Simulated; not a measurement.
Q: Pb (fcc (Cu type), Fm-3m) is relaxed with r²SCAN in a plane-wave PAW code. What lattice parameters of the conventional cell result?

A: a = 4.996 Å.

Measured, for comparison: a (Å) 4.902 [static lattice; 0 K; as given in Gábor I. Csonka, John P. Perdew, Adrienn Ruzsinszky et al., Physical Review B (2009), arXiv:0903.4037] against 4.996. The calculation is for a static lattice.

The r²SCAN relaxation kept the symmetry of its start. Spin–orbit coupling is left out wherever it is not named.

Potentials: the later of the program's two PAW sets.
